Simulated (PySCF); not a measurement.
`ClC(Cl)=C(Cl)Cl`: ΔSCF against reference XPS values

What was measured (core binding energies): C 1s of C2/C4 293.51 eV [1]. Sources and the comparison follow the method.

Compound: C2Cl4.
Atom-mapped SMILES: `[Cl:1][C:2]([Cl:3])=[C:4]([Cl:5])[Cl:6]`

Theory: delta-SCF UKS SCAN, pcX-2 on the ionised atom, pcseg-1 elsewhere, spin-free X2C (PySCF 2.14.0). These are vertical core ionisation energies against the vacuum level, from separate self-consistent calculations with and without the core hole.

```json
{"atom": "C2/C4", "environment": "vinylic C–Cl carbon", "level": "C 1s", "this calculation (eV)": "293.69", "reference (eV)": "293.51", "difference (eV)": "+0.18", "source": "[1]"}
```

[1] measured, gas; Wang, Chong, Molecules 2025, 30, 2887 (The role of exchange energy in modeling core-electron binding energies of strongly polar bonds) Note: vertical.

Question: How well does this level of theory reproduce the measurements here?

Answer: The one measured value differs by +0.18 eV, too little evidence for a typical error. The calculation is vertical and has no vibrational structure, and measured positions depend on the energy calibration.

Question: What does the calculation give for the levels without a reference value here?

Answer: Cl1/Cl3/Cl5/Cl6 Cl 1s 2829.75 eV; Cl1/Cl3/Cl5/Cl6 Cl 2p3/2 207.13 eV.

The first atom of each set that the bonding makes equivalent was ionised and stands for the set. The 2p values aren't plain energy differences: one relaxed spin-free 2p hole is combined with a matrix within the shell (ground-state 2p orbital-energy differences and spin–orbit coupling). 2p3/2, the mean of its two sublevels, lies a third of the splitting below the shell's mean and 2p1/2 two thirds above it; the statistical areas are 2:1. 2p1/2 minus 2p3/2 (ligand field included): Cl 1.65 eV. Isolated species at its PBE0-D3(BJ)/def2-SVP geometry, gas phase.

Cost: the PySCF run behind this (6 atoms in its input) took 14 s of wall time on one thread of Arm Neoverse V1, with a peak memory of 0.58 GiB. The host was shared with other jobs, which can slow a run.
